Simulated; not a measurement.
**BHF (doublet): inputs that go wrong at a displaced geometry (v1)**

1 input is run for BHF (doublet) as typed; the log has to tell whether the result can be used and what must change.

The runs use an electronic-structure code, Gaussian basis; the settings change from run to run.

31 further runs of the same task are left out: 12 for a known fault of the program, 8 that didn't finish, 11 set aside as unsound or not needed. Runs told in other sessions of the task aren't counted.

### 1 The geometry

The geometry is a PBE0/def2-TZVP stationary point (not a proven minimum) with its atoms shifted at random (size 0.040 Å).

3 atoms, charge 0, spin multiplicity 2.

Atoms are counted from 1 here; the program's logs count them from 0.

Bond lengths: B1–F2 1.309 Å, B1–H3 1.204 Å. Angles: F2–B1–H3 118.5°.

Coordinates:

```xyz
3
charge 0, multiplicity 2
B    -0.0010   -0.1848    0.7668
F    -0.0019    0.0657   -0.5176
H     0.0461    0.7436    1.5325
```

### 2 Attempt 1

in.yaml

```yaml
crystal:
  periodic: [false, false, false]
  atoms:
    - {symbol: B, position_ang: [-0.001028, -0.184803, 0.766772]}
    - {symbol: F, position_ang: [-0.001861, 0.065709, -0.517634]}
    - {symbol: H, position_ang: [0.046103, 0.743628, 1.532471]}
basis:
  gaussian: {orbitals: cc-pVDZ}
magnetization: {spin_polarized: false, initial_magnetization: 1}
correlation: {method: fic_mrcisd_q, electrons: valence, active_space: {window: {electrons: 3, orbitals: 3}, states: [{multiplicity: 2, irrep: 12, weights: [1]}]}}
```

On the command line:

```
$ dft run in.yaml --threads 1 --pin off --events-out ev --progress --plain --max-ram 2393MiB
```

The program printed:

```text
Functional definition: HF
  name "HF"
  cite "Fock, Z. Phys. 61, 126 (1930) doi:10.1007/BF01340294"
  parent pbe
  exchange = exact_x
  correlation = 0
the irreps are read with x along [0.009, -0.000, 1.000], y along [-0.043, -0.999, 0.000] and z along [0.999, -0.043, -0.009] of the geometry given
566 factors; integrals over basis functions are off by at most 1.9e-7 eV
mean field evaluation 1: about -3391.3898 eV, gradient 2.1e1 eV
mean field evaluation 2: about -3391.3912 eV, gradient 2.1e1 eV
mean field evaluation 4: about -3392.7491 eV, gradient 2.1e0 eV
mean field evaluation 8: about -3392.7926 eV, gradient 1.1e-1 eV
mean field -3392.79274052 eV, -124.6828334967 hartree, gradient 2.6e-6 eV, S^2 0.750000; 0 other end points of the search recorded, 0 dependent functions left out
reference -3392.79274052 eV, -124.6828334967 hartree; 8, 7 occupied and 25, 26 virtual orbitals, 566 factors
Error: the irrep 12 is not accepted for these orbitals, which take A', A'', or 1 to 2
```

Wall time 0.18 s (1 thread of Arm Neoverse V1, shared host).

Diagnosis: The run stopped with an error. The symmetry label isn't among those of the (sub)group in which the program labels its orbitals. Fix: name an irrep that the log lists.

### 3 How the runs ended

```csv
attempt,level,ended,cause,time
1,"MRCISD+Q(3,3)/cc-pVDZ",stopped by an error,the symmetry label isn't among those of the (sub)group in which the program labels its orbitals,0.18 s
```

1 stopped by an error.
